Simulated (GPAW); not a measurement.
# PBE/dzp (scalar-relativistic datasets) run of PH3 (phosphine)

Aim: energy and one-electron properties of PH3 (phosphine). Input form: an ASE script.

Program for the calculation: GPAW 26.7.0.

7 further runs of the same task are left out: 2 for a known fault of the program, 3 that didn't finish, 2 set aside as unsound or not needed.

### 1 The structure to begin with

PH3: 4 atoms, total charge 0, spin state singlet. As SMILES, `P`. Geometry: relaxed at PBE0-D4/def2-TZVP.

Bond lengths: P1–H2 1.420 Å, P1–H3 1.420 Å, P1–H4 1.420 Å. Angles: H2–P1–H3 93.1°, H2–P1–H4 93.1°, H3–P1–H4 93.1°.

### 2 Energy and one-electron properties at PBE/dzp (scalar-relativistic datasets)

Contents of molecule.xyz:

```xyz
4

P      0.346000    -0.326500    -0.332800
H      0.630900    -0.034000     1.027000
H     -1.005500    -0.663000    -0.057200
H      0.028700     1.023500    -0.636900
```

Contents of sp.py:

```python
import numpy as np
from ase.io import read
from ase.units import Debye
from gpaw import GPAW

# Atomic positions
molecule = read("molecule.xyz")
molecule.center(vacuum=4.5)

# Calculator
calculator = GPAW(mode="lcao", h=0.18, basis="dzp", xc="PBE", maxiter=150, txt="-")
molecule.calc = calculator

energy = molecule.get_potential_energy()
print(f"Energy: {energy:.5f} eV")
forces = molecule.get_forces()
print("Forces (eV/Ang)")
for symbol, f in zip(molecule.symbols, forces):
    print(f'{symbol:2} {f[0]:9.4f} {f[1]:9.4f} {f[2]:9.4f}')
dipole = molecule.get_dipole_moment() / Debye
print(f"Dipole = {np.linalg.norm(dipole):.3f} D")
homo, lumo = calculator.get_homo_lumo()
print(f"HOMO: {homo:.3f} eV")
print(f"LUMO: {lumo:.3f} eV")
print(f"Gap                     {lumo - homo:.3f} eV")
```

The run is started by

```sh
$ python3 -u sp.py | tee sp.out
```

Q: Predict the results. Wanted: energy as printed; dipole moment; HOMO energy; LUMO energy; HOMO–LUMO gap; largest force on an atom.

**Answer.** As computed:

Level: PBE/dzp (scalar-relativistic datasets).

| quantity | value |
| --- | --- |
| energy as printed (from the program's reference atoms) | -15.0616 eV |
| dipole moment | 0.64 D |
| HOMO energy | -6.45 eV |
| LUMO energy | 0.47 eV |
| HOMO–LUMO gap | 6.92 eV |
| largest force on an atom | 1.011 eV/Å |

**Reading.** The largest force is 1.01 eV/Å: the shape isn't a stationary point for this species at this level. Experiment gives 0.58 D for the dipole moment (NIST CCCBDB), so the computed value is 0.06 D (10 %) too high.

**Sources of the measured values.**

NIST CCCBDB quotes, for the gas: dipole moment 0.58 D.

Cost: a run of the GPAW calculation behind this (4 atoms in its input) took 9.9 s on one thread of Arm Neoverse N1. The host was shared with other jobs.
